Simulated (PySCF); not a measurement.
The aim was a calculation of ClNa, triplet, at the geometry of the source list (a higher spin typed on purpose: for a closed-shell molecule this is an excited state) with CAMB3LYP/3-21G (PySCF).

Input for PySCF:
```python
from pyscf import gto, scf, dft

mol = gto.Mole()
mol.atom = '''
    Na   -0.68920000   -0.60870000   -0.64730000
    Cl    0.68920000    0.60870000    0.64730000
'''
mol.basis = '3-21g'
mol.spin = 2
mol.verbose = 5
mol.build()

mf = dft.UKS(mol)
mf.xc = 'camb3lyp'
mf.disp = 'd3-bj'
mf.kernel()
```

It wrote (shortened):

```
diis_damp = 0
SCF conv_tol = 1e-09
SCF conv_tol_grad = None
SCF max_cycles = 50
direct_scf = True
direct_scf_tol = 1e-13
number electrons alpha = 15  beta = 13
XC library pyscf.dft.libxc version 7.1.2
    S. Lehtola, C. Steigemann, M. J. T. Oliveira, and M. A. L. Marques,  SoftwareX 7, 1–5 (2018)
XC functionals = camb3lyp
    T. Yanai, D. P. Tew, and N. C. Handy,  Chem. Phys. Lett. 393, 51 (2004)
radial grids:
    Treutler-Ahlrichs [JCP 102, 346 (1995); DOI:10.1063/1.469408] (M4) radial grids

becke partition: Becke, JCP 88, 2547 (1988); DOI:10.1063/1.454033
pruning grids: <function nwchem_prune>
grids dens level: 3
symmetrized grids: False
atomic radii adjust function: <function treutler_atomic_radii_adjust>
small_rho_cutoff = 0
Set gradient conv threshold to 3.16228e-05
atom Na rad-grids = 80, ang-grids = [ 50  50  50  50  50  50  50  50  50  50  50  50  50  50  50  50  50  50
  50  50  50  50  50  50  50  50  86  86  86  86  86  86  86  86  86  86
  86  86  86  86 350 350 350 350 350 350 350 350 350 434 434 434 434 434
 434 434 434 434 434 434 434 434 434 434 434 434 434 434 350 350 350 350
 350 350 350 350 350 350 350 350]
atom Cl rad-grids = 80, ang-grids = [ 50  50  50  50  50  50  50  50  50  50  50  50  50  50  50  50  50  50
  50  50  50  50  50  50  86  86  86  86  86  86  86  86  86  86  86  86
  86 350 350 350 350 350 350 350 350 350 434 434 434 434 434 434 434 434
 434 434 434 434 434 434 434 434 434 434 350 350 350 350 350 350 350 350
 350 350 350 350 350 350 350 350]
tot_boxes 1331, boxes in each direction [9 9 9]
Padding 4 grids
tot grids = 36984
nelec by numeric integration = [13.97818907 13.97818907]
E1 = -945.7119484731273  E2 = 282.94543414467466  Ecoul = 325.36385142777357  Exc = -42.41841728309889
Traceback (most recent call last):
  File "input.py", line 16, in <module>
  File "<string>", line 2, in kernel
  File "site-packages/pyscf/scf/hf.py", line 2099, in scf
  File "site-packages/pyscf/scf/hf.py", line 133, in kernel
  File "site-packages/pyscf/scf/hf.py", line 311, in energy_tot
  File "site-packages/pyscf/scf/dispersion.py", line 256, in check_disp
ValueError: Unknown dispersion version d3-bj.
```

**Question.** Diagnose this run.

**Answer.** The dispersion key is misspelt. The program stops before any SCF cycle: `ValueError: Unknown dispersion version d3-bj.`. Mend: drop it, as the mended run does, or spell it d3bj.
```diff
 mf.xc = 'camb3lyp'
-mf.disp = 'd3-bj'
 mf.kernel()
```
The mended run converges to -619.16274 Eh.
